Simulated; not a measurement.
**SiNH₂ (quartet): PBE, BLYP, r2SCAN, B97M-V, PBE0, B3LYP over vertical spin and charge gaps, def2-QZVPP**

How well do these functionals follow the top wave-function level for SiNH₂ (quartet) over vertical spin and charge gaps?

Computed with an electronic-structure code, Gaussian basis. Level: def2-QZVPP, all electrons in the functionals.

To be run: PBE, BLYP, r2SCAN, B97M-V, PBE0, B3LYP, at charge 0, quartet; charge 0, doublet; charge 0, sextet; charge 1, triplet; charge 1, quintet.

**1. The system**

The geometry is a PBE0/def2-TZVP stationary point (not a proven minimum).

4 atoms, charge 0, spin multiplicity 4.

Atoms are counted from 1 here; the program's logs count them from 0.

Bond lengths: Si1–N2 1.726 Å, N2–H3 1.004 Å, N2–H4 1.004 Å. Angles: Si1–N2–H3 121.8°, Si1–N2–H4 121.8°, H3–N2–H4 116.4°.

No dispersion term is added; B97M-V holds VV10 nonlocal correlation. B3LYP takes the VWN-RPA correlation.

The geometry shown and the zero of energy belong to the point charge 0, quartet. The yardstick, UCCSD(T), and other wave-function levels (R restricted, U unrestricted, valence and pair active spaces) come from earlier runs.

**2. PBE, charge 0, quartet**

Input file in.yaml:

```yaml
crystal:
  periodic: [false, false, false]
  atoms:
    - {symbol: Si, position_ang: [0.000000, 0.000000, 0.651167]}
    - {symbol: N, position_ang: [0.000000, 0.000000, -1.074836]}
    - {symbol: H, position_ang: [0.000000, -0.852806, -1.603987]}
    - {symbol: H, position_ang: [0.000000, 0.852806, -1.603987]}
basis:
  gaussian: {orbitals: "def2-QZVPP.json"}
magnetization: {spin_polarized: true, initial_magnetization: 3}
hamiltonian: {xc: {name: PBE}}
output: {orbitals: {seedname: orbitals}}
```

Started as:

```console
dft run in.yaml --threads 1 --pin off --events-out ev --progress --plain --max-ram 2393MiB
```

Standard output, shortened:

```text
Functional definition: PBE
  name "PBE"
  cite "Perdew, Burke & Ernzerhof, Phys. Rev. Lett. 77, 3865 (1996) doi:10.1103/PhysRevLett.77.3865"
  parent pbe
[...]
656 factors; their error is unknown
[...]
mean field -9390.97458542 eV, -345.1119505832 hartree, gradient 4.3e-5 eV, S^2 3.751440; 4 other end points of the search recorded, 0 dependent functions left out
reference -9390.97462259 eV, -345.1119519488 hartree; 13, 10 occupied and 174, 177 virtual orbitals, 656 factors
Total energy: -9390.97462259 eV, -345.1119519488 hartree
```

It took 7.5 s on 1 thread of Arm Neoverse V2, shared host; peak memory 0.3 GiB.

From the report: ⟨S²⟩ of the determinant 3.751 (pure quartet: 3.75).

**3. PBE, charge 0, doublet**

in.yaml: that of step 2 with these lines changed.

```diff
@@ -9,3 +9,3 @@
   gaussian: {orbitals: "def2-QZVPP.json"}
-magnetization: {spin_polarized: true, initial_magnetization: 3}
+magnetization: {spin_polarized: true, initial_magnetization: 1}
 hamiltonian: {xc: {name: PBE}}
```

Same command.

Standard output, shortened:

```text
Functional definition: PBE
  name "PBE"
  cite "Perdew, Burke & Ernzerhof, Phys. Rev. Lett. 77, 3865 (1996) doi:10.1103/PhysRevLett.77.3865"
  parent pbe
[...]
656 factors; their error is unknown
[...]
mean field -9394.41825931 eV, -345.2385032642 hartree, gradient 1.5e-5 eV, S^2 0.757098; 4 other end points of the search recorded, 0 dependent functions left out
reference -9394.41829594 eV, -345.2385046105 hartree; 12, 11 occupied and 175, 176 virtual orbitals, 656 factors
Total energy: -9394.41829594 eV, -345.2385046105 hartree
```

It took 7.5 s on 1 thread of Arm Neoverse V2, shared host; peak memory 0.3 GiB.

From the report: ⟨S²⟩ of the determinant 0.757 (pure doublet: 0.75).

From charge 0, quartet: -79.4 kcal/mol.

**4. PBE, charge 0, sextet**

in.yaml: that of step 3 with these lines changed.

```diff
@@ -9,3 +9,3 @@
   gaussian: {orbitals: "def2-QZVPP.json"}
-magnetization: {spin_polarized: true, initial_magnetization: 1}
+magnetization: {spin_polarized: true, initial_magnetization: 5}
 hamiltonian: {xc: {name: PBE}}
```

Launched as before.

Standard output, shortened:

```text
Functional definition: PBE
  name "PBE"
  cite "Perdew, Burke & Ernzerhof, Phys. Rev. Lett. 77, 3865 (1996) doi:10.1103/PhysRevLett.77.3865"
  parent pbe
[...]
656 factors; their error is unknown
[...]
mean field -9384.95961414 eV, -344.8909044654 hartree, gradient 7.3e-6 eV, S^2 8.752236; 0 other end points of the search recorded, 0 dependent functions left out
reference -9384.95965273 eV, -344.8909058837 hartree; 14, 9 occupied and 173, 178 virtual orbitals, 656 factors
Total energy: -9384.95965273 eV, -344.8909058837 hartree
```

It took 3.3 s on 1 thread of Arm Neoverse V2, shared host.

From the report: ⟨S²⟩ of the determinant 8.752 (pure sextet: 8.75).

From charge 0, quartet: +138.7 kcal/mol.

**5. PBE, charge 1, triplet**

in.yaml: that of step 4 with these lines changed.

```diff
@@ -9,3 +9,4 @@
   gaussian: {orbitals: "def2-QZVPP.json"}
-magnetization: {spin_polarized: true, initial_magnetization: 5}
+total_charge: 1
+magnetization: {spin_polarized: true, initial_magnetization: 2}
 hamiltonian: {xc: {name: PBE}}
```

The command is unchanged.

Standard output, shortened:

```text
Functional definition: PBE
  name "PBE"
  cite "Perdew, Burke & Ernzerhof, Phys. Rev. Lett. 77, 3865 (1996) doi:10.1103/PhysRevLett.77.3865"
  parent pbe
[...]
656 factors; their error is unknown
[...]
mean field -9384.16562073 eV, -344.8617257457 hartree, gradient 1.1e-5 eV, S^2 2.012800; 11 other end points of the search recorded, 0 dependent functions left out
reference -9384.16566117 eV, -344.8617272320 hartree; 12, 10 occupied and 175, 177 virtual orbitals, 656 factors
Total energy: -9384.16566117 eV, -344.8617272320 hartree
```

Run time: 22 s. Hardware: 1 thread of Arm Neoverse V2, shared host; peak memory 0.33 GiB.

From the report: ⟨S²⟩ of the determinant 2.013 (pure triplet: 2.00).

From charge 0, quartet: +157.0 kcal/mol.

**6. PBE, charge 1, quintet**

in.yaml: that of step 5 with these lines changed.

```diff
@@ -10,3 +10,3 @@
 total_charge: 1
-magnetization: {spin_polarized: true, initial_magnetization: 2}
+magnetization: {spin_polarized: true, initial_magnetization: 4}
 hamiltonian: {xc: {name: PBE}}
```

Same command.

Standard output, shortened:

```text
Functional definition: PBE
  name "PBE"
  cite "Perdew, Burke & Ernzerhof, Phys. Rev. Lett. 77, 3865 (1996) doi:10.1103/PhysRevLett.77.3865"
  parent pbe
[...]
656 factors; their error is unknown
[...]
mean field -9380.25007751 eV, -344.7178321866 hartree, gradient 1.0e-5 eV, S^2 6.002938; 0 other end points of the search recorded, 0 dependent functions left out
reference -9380.25012012 eV, -344.7178337526 hartree; 13, 9 occupied and 174, 178 virtual orbitals, 656 factors
Total energy: -9380.25012012 eV, -344.7178337526 hartree
```

Wall time 3.2 s (1 thread of Arm Neoverse V2, shared host).

From the report: ⟨S²⟩ of the determinant 6.003 (pure quintet: 6.00).

From charge 0, quartet: +247.3 kcal/mol.

**7. BLYP, charge 0, quartet**

in.yaml: that of step 6 with these lines changed.

```diff
@@ -9,5 +9,3 @@
   gaussian: {orbitals: "def2-QZVPP.json"}
-total_charge: 1
-magnetization: {spin_polarized: true, initial_magnetization: 4}
-hamiltonian: {xc: {name: PBE}}
-output: {orbitals: {seedname: orbitals}}
+magnetization: {spin_polarized: true, initial_magnetization: 3}
+hamiltonian: {xc: {name: BLYP}}
```

Launched as before.

Standard output, shortened:

```text
Functional definition: BLYP
  name "BLYP"
  cite "Becke, Phys. Rev. A 38, 3098 (1988) doi:10.1103/PhysRevA.38.3098"
  cite "Lee, Yang & Parr, Phys. Rev. B 37, 785 (1988) doi:10.1103/PhysRevB.37.785"
[...]
656 factors; their error is unknown
[...]
mean field -9396.22697088 eV, -345.3049721885 hartree, gradient 2.0e-5 eV, S^2 3.751709; 4 other end points of the search recorded, 0 dependent functions left out
reference -9396.22723007 eV, -345.3049817136 hartree; 13, 10 occupied and 174, 177 virtual orbitals, 656 factors
Total energy: -9396.22723007 eV, -345.3049817136 hartree
```

Wall time 8.5 s (1 thread of Arm Neoverse V2, shared host); peak memory 0.3 GiB.

From the report: ⟨S²⟩ of the determinant 3.752 (pure quartet: 3.75).

**8. BLYP, charge 0, doublet**

in.yaml: that of step 7 with these lines changed.

```diff
@@ -9,3 +9,3 @@
   gaussian: {orbitals: "def2-QZVPP.json"}
-magnetization: {spin_polarized: true, initial_magnetization: 3}
+magnetization: {spin_polarized: true, initial_magnetization: 1}
 hamiltonian: {xc: {name: BLYP}}
```

The command is unchanged.

Standard output, shortened:

```text
Functional definition: BLYP
  name "BLYP"
  cite "Becke, Phys. Rev. A 38, 3098 (1988) doi:10.1103/PhysRevA.38.3098"
  cite "Lee, Yang & Parr, Phys. Rev. B 37, 785 (1988) doi:10.1103/PhysRevB.37.785"
[...]
656 factors; their error is unknown
[...]
mean field -9399.96793843 eV, -345.4424502103 hartree, gradient 2.7e-5 eV, S^2 0.754941; 4 other end points of the search recorded, 0 dependent functions left out
reference -9399.96820219 eV, -345.4424599033 hartree; 12, 11 occupied and 175, 176 virtual orbitals, 656 factors
Total energy: -9399.96820219 eV, -345.4424599033 hartree
```

It took 8 s on 1 thread of Arm Neoverse V2, shared host; peak memory 0.3 GiB.

From the report: ⟨S²⟩ of the determinant 0.755 (pure doublet: 0.75).

From charge 0, quartet: -86.3 kcal/mol.

**9. BLYP, charge 0, sextet**

in.yaml: that of step 8 with these lines changed.

```diff
@@ -9,3 +9,3 @@
   gaussian: {orbitals: "def2-QZVPP.json"}
-magnetization: {spin_polarized: true, initial_magnetization: 1}
+magnetization: {spin_polarized: true, initial_magnetization: 5}
 hamiltonian: {xc: {name: BLYP}}
```

Same command.

Standard output, shortened:

```text
Functional definition: BLYP
  name "BLYP"
  cite "Becke, Phys. Rev. A 38, 3098 (1988) doi:10.1103/PhysRevA.38.3098"
  cite "Lee, Yang & Parr, Phys. Rev. B 37, 785 (1988) doi:10.1103/PhysRevB.37.785"
[...]
656 factors; their error is unknown
[...]
mean field -9390.09201998 eV, -345.0795169014 hartree, gradient 5.9e-5 eV, S^2 8.752015; 0 other end points of the search recorded, 0 dependent functions left out
reference -9390.09228589 eV, -345.0795266733 hartree; 14, 9 occupied and 173, 178 virtual orbitals, 656 factors
Total energy: -9390.09228589 eV, -345.0795266733 hartree
```

Wall time 3.2 s (1 thread of Arm Neoverse V2, shared host).

From the report: ⟨S²⟩ of the determinant 8.752 (pure sextet: 8.75).

From charge 0, quartet: +141.5 kcal/mol.

**10. BLYP, charge 1, triplet**

in.yaml: that of step 9 with these lines changed.

```diff
@@ -9,3 +9,4 @@
   gaussian: {orbitals: "def2-QZVPP.json"}
-magnetization: {spin_polarized: true, initial_magnetization: 5}
+total_charge: 1
+magnetization: {spin_polarized: true, initial_magnetization: 2}
 hamiltonian: {xc: {name: BLYP}}
```

The command is unchanged.

Standard output, shortened:

```text
Functional definition: BLYP
  name "BLYP"
  cite "Becke, Phys. Rev. A 38, 3098 (1988) doi:10.1103/PhysRevA.38.3098"
  cite "Lee, Yang & Parr, Phys. Rev. B 37, 785 (1988) doi:10.1103/PhysRevB.37.785"
[...]
656 factors; their error is unknown
[...]
mean field -9389.70071190 eV, -345.0651365945 hartree, gradient 4.0e-6 eV, S^2 2.006328; 13 other end points of the search recorded, 0 dependent functions left out
reference -9389.70097649 eV, -345.0651463182 hartree; 12, 10 occupied and 175, 177 virtual orbitals, 656 factors
Total energy: -9389.70097649 eV, -345.0651463182 hartree
```

Run time: 28 s. Hardware: 1 thread of Arm Neoverse V2, shared host; peak memory 0.37 GiB.

From the report: ⟨S²⟩ of the determinant 2.006 (pure triplet: 2.00).

From charge 0, quartet: +150.5 kcal/mol.

**11. BLYP, charge 1, quintet**

in.yaml: that of step 10 with these lines changed.

```diff
@@ -10,3 +10,3 @@
 total_charge: 1
-magnetization: {spin_polarized: true, initial_magnetization: 2}
+magnetization: {spin_polarized: true, initial_magnetization: 4}
 hamiltonian: {xc: {name: BLYP}}
```

The command is unchanged.

Standard output, shortened:

```text
Functional definition: BLYP
  name "BLYP"
  cite "Becke, Phys. Rev. A 38, 3098 (1988) doi:10.1103/PhysRevA.38.3098"
  cite "Lee, Yang & Parr, Phys. Rev. B 37, 785 (1988) doi:10.1103/PhysRevB.37.785"
[...]
656 factors; their error is unknown
[...]
mean field -9385.57316419 eV, -344.9134520139 hartree, gradient 1.3e-5 eV, S^2 6.002656; 0 other end points of the search recorded, 0 dependent functions left out
reference -9385.57342582 eV, -344.9134616288 hartree; 13, 9 occupied and 174, 178 virtual orbitals, 656 factors
Total energy: -9385.57342582 eV, -344.9134616288 hartree
```

Run time: 4.3 s. Hardware: 1 thread of Arm Neoverse V2, shared host.

From the report: ⟨S²⟩ of the determinant 6.003 (pure quintet: 6.00).

From charge 0, quartet: +245.7 kcal/mol.

**12. r2SCAN, charge 0, quartet**

in.yaml: that of step 11 with these lines changed.

```diff
@@ -9,4 +9,3 @@
   gaussian: {orbitals: "def2-QZVPP.json"}
-total_charge: 1
-magnetization: {spin_polarized: true, initial_magnetization: 4}
-hamiltonian: {xc: {name: BLYP}}
+magnetization: {spin_polarized: true, initial_magnetization: 3}
+hamiltonian: {xc: {name: r2SCAN}}
```

Launched as before.

Standard output, shortened:

```text
Functional definition: r2SCAN
  name "r2SCAN"
  cite "Furness, Kaplan, Ning, Perdew & Sun, J. Phys. Chem. Lett. 11, 8208 (2020) doi:10.1021/acs.jpclett.0c02405"
  cite "Furness, Kaplan, Ning, Perdew & Sun, J. Phys. Chem. Lett. 11, 9248 (2020) doi:10.1021/acs.jpclett.0c03077"
  parent r2scan
[...]
656 factors; their error is unknown
[...]
mean field -9395.43441262 eV, -345.2758462098 hartree, gradient 7.7e-5 eV, S^2 3.753508; 3 other end points of the search recorded, 0 dependent functions left out
reference -9395.43442803 eV, -345.2758467758 hartree; 13, 10 occupied and 174, 177 virtual orbitals, 656 factors
Total energy: -9395.43442803 eV, -345.2758467758 hartree
```

Run time: 15 s. Hardware: 1 thread of Arm Neoverse V2, shared host; peak memory 0.34 GiB.

From the report: ⟨S²⟩ of the determinant 3.754 (pure quartet: 3.75).

**13. r2SCAN, charge 0, doublet**

in.yaml: that of step 12 with these lines changed.

```diff
@@ -9,3 +9,3 @@
   gaussian: {orbitals: "def2-QZVPP.json"}
-magnetization: {spin_polarized: true, initial_magnetization: 3}
+magnetization: {spin_polarized: true, initial_magnetization: 1}
 hamiltonian: {xc: {name: r2SCAN}}
```

The command is unchanged.

Standard output, shortened:

```text
Functional definition: r2SCAN
  name "r2SCAN"
  cite "Furness, Kaplan, Ning, Perdew & Sun, J. Phys. Chem. Lett. 11, 8208 (2020) doi:10.1021/acs.jpclett.0c02405"
  cite "Furness, Kaplan, Ning, Perdew & Sun, J. Phys. Chem. Lett. 11, 9248 (2020) doi:10.1021/acs.jpclett.0c03077"
  parent r2scan
[...]
656 factors; their error is unknown
[...]
mean field -9398.56411407 eV, -345.3908606167 hartree, gradient 2.7e-5 eV, S^2 0.763393; 4 other end points of the search recorded, 0 dependent functions left out
reference -9398.56412886 eV, -345.3908611600 hartree; 12, 11 occupied and 175, 176 virtual orbitals, 656 factors
Total energy: -9398.56412886 eV, -345.3908611600 hartree
```

It took 16 s on 1 thread of Arm Neoverse V2, shared host; peak memory 0.34 GiB.

From the report: ⟨S²⟩ of the determinant 0.763 (pure doublet: 0.75).

From charge 0, quartet: -72.2 kcal/mol.

**14. r2SCAN, charge 0, sextet**

in.yaml: that of step 13 with these lines changed.

```diff
@@ -9,3 +9,3 @@
   gaussian: {orbitals: "def2-QZVPP.json"}
-magnetization: {spin_polarized: true, initial_magnetization: 1}
+magnetization: {spin_polarized: true, initial_magnetization: 5}
 hamiltonian: {xc: {name: r2SCAN}}
```

Same command.

Standard output, shortened:

```text
Functional definition: r2SCAN
  name "r2SCAN"
  cite "Furness, Kaplan, Ning, Perdew & Sun, J. Phys. Chem. Lett. 11, 8208 (2020) doi:10.1021/acs.jpclett.0c02405"
  cite "Furness, Kaplan, Ning, Perdew & Sun, J. Phys. Chem. Lett. 11, 9248 (2020) doi:10.1021/acs.jpclett.0c03077"
  parent r2scan
[...]
656 factors; their error is unknown
[...]
mean field -9389.61990732 eV, -345.0621670810 hartree, gradient 2.3e-5 eV, S^2 8.755081; 0 other end points of the search recorded, 0 dependent functions left out
reference -9389.61992167 eV, -345.0621676085 hartree; 14, 9 occupied and 173, 178 virtual orbitals, 656 factors
Total energy: -9389.61992167 eV, -345.0621676085 hartree
```

Run time: 7 s. Hardware: 1 thread of Arm Neoverse V2, shared host.

From the report: ⟨S²⟩ of the determinant 8.755 (pure sextet: 8.75).

From charge 0, quartet: +134.1 kcal/mol.

**15. r2SCAN, charge 1, triplet**

in.yaml: that of step 14 with these lines changed.

```diff
@@ -9,3 +9,4 @@
   gaussian: {orbitals: "def2-QZVPP.json"}
-magnetization: {spin_polarized: true, initial_magnetization: 5}
+total_charge: 1
+magnetization: {spin_polarized: true, initial_magnetization: 2}
 hamiltonian: {xc: {name: r2SCAN}}
```

Launched as before.

Standard output, shortened:

```text
Functional definition: r2SCAN
  name "r2SCAN"
  cite "Furness, Kaplan, Ning, Perdew & Sun, J. Phys. Chem. Lett. 11, 8208 (2020) doi:10.1021/acs.jpclett.0c02405"
  cite "Furness, Kaplan, Ning, Perdew & Sun, J. Phys. Chem. Lett. 11, 9248 (2020) doi:10.1021/acs.jpclett.0c03077"
  parent r2scan
[...]
656 factors; their error is unknown
[...]
mean field -9388.44380182 eV, -345.0189460010 hartree, gradient 3.4e-5 eV, S^2 2.018498; 8 other end points of the search recorded, 0 dependent functions left out
reference -9388.44381671 eV, -345.0189465484 hartree; 12, 10 occupied and 175, 177 virtual orbitals, 656 factors
Total energy: -9388.44381671 eV, -345.0189465484 hartree
```

It took 31 s on 1 thread of Arm Neoverse V2, shared host; peak memory 0.39 GiB.

From the report: ⟨S²⟩ of the determinant 2.018 (pure triplet: 2.00).

From charge 0, quartet: +161.2 kcal/mol.

**16. r2SCAN, charge 1, quintet**

in.yaml: that of step 15 with these lines changed.

```diff
@@ -10,3 +10,3 @@
 total_charge: 1
-magnetization: {spin_polarized: true, initial_magnetization: 2}
+magnetization: {spin_polarized: true, initial_magnetization: 4}
 hamiltonian: {xc: {name: r2SCAN}}
```

Launched as before.

Standard output, shortened:

```text
Functional definition: r2SCAN
  name "r2SCAN"
  cite "Furness, Kaplan, Ning, Perdew & Sun, J. Phys. Chem. Lett. 11, 8208 (2020) doi:10.1021/acs.jpclett.0c02405"
  cite "Furness, Kaplan, Ning, Perdew & Sun, J. Phys. Chem. Lett. 11, 9248 (2020) doi:10.1021/acs.jpclett.0c03077"
  parent r2scan
[...]
656 factors; their error is unknown
[...]
mean field -9384.98830404 eV, -344.8919587999 hartree, gradient 4.8e-5 eV, S^2 6.005530; 0 other end points of the search recorded, 0 dependent functions left out
reference -9384.98832056 eV, -344.8919594069 hartree; 13, 9 occupied and 174, 178 virtual orbitals, 656 factors
Total energy: -9384.98832056 eV, -344.8919594069 hartree
```

It took 7 s on 1 thread of Arm Neoverse V2, shared host.

From the report: ⟨S²⟩ of the determinant 6.006 (pure quintet: 6.00).

From charge 0, quartet: +240.9 kcal/mol.

**17. B97M-V, charge 0, quartet**

in.yaml: that of step 16 with these lines changed.

```diff
@@ -9,4 +9,3 @@
   gaussian: {orbitals: "def2-QZVPP.json"}
-total_charge: 1
-magnetization: {spin_polarized: true, initial_magnetization: 4}
-hamiltonian: {xc: {name: r2SCAN}}
+magnetization: {spin_polarized: true, initial_magnetization: 3}
+hamiltonian: {xc: {name: B97M-V}}
```

Launched as before.

Standard output, shortened:

```text
Functional definition: B97M-V
  name "B97M-V"
  cite "Mardirossian & Head-Gordon, J. Chem. Phys. 142, 074111 (2015) doi:10.1063/1.4907719"
  cite "Becke, J. Chem. Phys. 107, 8554 (1997) doi:10.1063/1.475007"
  cite "Vydrov & Van Voorhis, J. Chem. Phys. 133, 244103 (2010) doi:10.1063/1.3521275"
  # Of w^i u^j: cxij and so on, Table III.
[...]
  gx(w, u) = cx00 + cx01*u + cx02*u^2 + (cx10 + cx11*u)*w
[...]
  gos(w, u) = cos00 + cos01*u + cos03*u^3 + cos10*w + cos32*w^3*u^2
[...]
      + integral(e_c_pw_mod_opposite_spin*gos(b97_w_opposite, b97_u_opposite)) + vv10(b, c)
656 factors; their error is unknown
[...]
mean field -9394.19589840 eV, -345.2303316516 hartree, gradient 3.8e-6 eV, S^2 3.752842; 4 other end points of the search recorded, 0 dependent functions left out
reference -9394.19595230 eV, -345.2303336322 hartree; 13, 10 occupied and 174, 177 virtual orbitals, 656 factors
Total energy: -9394.19595230 eV, -345.2303336322 hartree
```

It took 27 s on 1 thread of Arm Neoverse V2, shared host; peak memory 0.39 GiB.

From the report: ⟨S²⟩ of the determinant 3.753 (pure quartet: 3.75).

**18. B97M-V, charge 0, doublet**

in.yaml: that of step 17 with these lines changed.

```diff
@@ -9,3 +9,3 @@
   gaussian: {orbitals: "def2-QZVPP.json"}
-magnetization: {spin_polarized: true, initial_magnetization: 3}
+magnetization: {spin_polarized: true, initial_magnetization: 1}
 hamiltonian: {xc: {name: B97M-V}}
```

Launched as before.

Standard output, shortened:

```text
Functional definition: B97M-V
  name "B97M-V"
  cite "Mardirossian & Head-Gordon, J. Chem. Phys. 142, 074111 (2015) doi:10.1063/1.4907719"
  cite "Becke, J. Chem. Phys. 107, 8554 (1997) doi:10.1063/1.475007"
  cite "Vydrov & Van Voorhis, J. Chem. Phys. 133, 244103 (2010) doi:10.1063/1.3521275"
  # Of w^i u^j: cxij and so on, Table III.
[...]
  gx(w, u) = cx00 + cx01*u + cx02*u^2 + (cx10 + cx11*u)*w
[...]
  gos(w, u) = cos00 + cos01*u + cos03*u^3 + cos10*w + cos32*w^3*u^2
[...]
      + integral(e_c_pw_mod_opposite_spin*gos(b97_w_opposite, b97_u_opposite)) + vv10(b, c)
656 factors; their error is unknown
[...]
mean field -9397.78787306 eV, -345.3623342855 hartree, gradient 5.9e-5 eV, S^2 0.756799; 5 other end points of the search recorded, 0 dependent functions left out
reference -9397.78792514 eV, -345.3623361994 hartree; 12, 11 occupied and 175, 176 virtual orbitals, 656 factors
Total energy: -9397.78792514 eV, -345.3623361994 hartree
```

Run time: 25 s. Hardware: 1 thread of Arm Neoverse V2, shared host; peak memory 0.4 GiB.

From the report: ⟨S²⟩ of the determinant 0.757 (pure doublet: 0.75).

From charge 0, quartet: -82.8 kcal/mol.

(Part 1 of 2 ends here.)
